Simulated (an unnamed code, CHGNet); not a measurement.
bcc Rb, cohesive energy

Reference value: 0.86 eV/atom (measured, static lattice: zero-point vibration energy added; as tabulated in Mejia-Rodriguez and Trickey (2018), arXiv:1807.09216).

| level (code) | value (eV/atom) | cell (Å³/atom) | error (eV/atom) |
|---|---|---|---|
| CHGNet 0.3.0 (CHGNet) | 0.33 | 82.55 | -0.53 |
| PBE (unnamed code) | 0.77 | 91.13 | -0.09 |
| r²SCAN (unnamed code) | 0.75 | 94.90 | -0.11 |
| PBE0 (unnamed code) | 0.72 | 94.28 | -0.14 |

Leaving aside CHGNet 0.3.0, which can be fitted to such values or carry a doubt: Nearest, and alike: PBE (-0.09 eV/atom), r²SCAN (-0.11 eV/atom). PBE0 (-0.14 eV/atom) lies farthest from it. Of these only PBE lands within 0.1 eV/atom.

CHGNet 0.3.0: free atoms can lie outside what these potentials were trained on. CHGNet 0.3.0: the energies of CHGNet 0.3.0 hold corrections fitted to measured formation enthalpies. Each level is taken at its own relaxed cell. Cutoffs and k meshes differ between the levels. The unnamed code's density-functional and Hartree–Fock values are scalar-relativistic unless marked +SOC, with PAW data made under PBE.

Machine-learned potentials (CHGNet 0.3.0) are trained on DFT data, which may include these solids.

Differences are worked out from the printed values.

The unnamed code is an electronic-structure program.
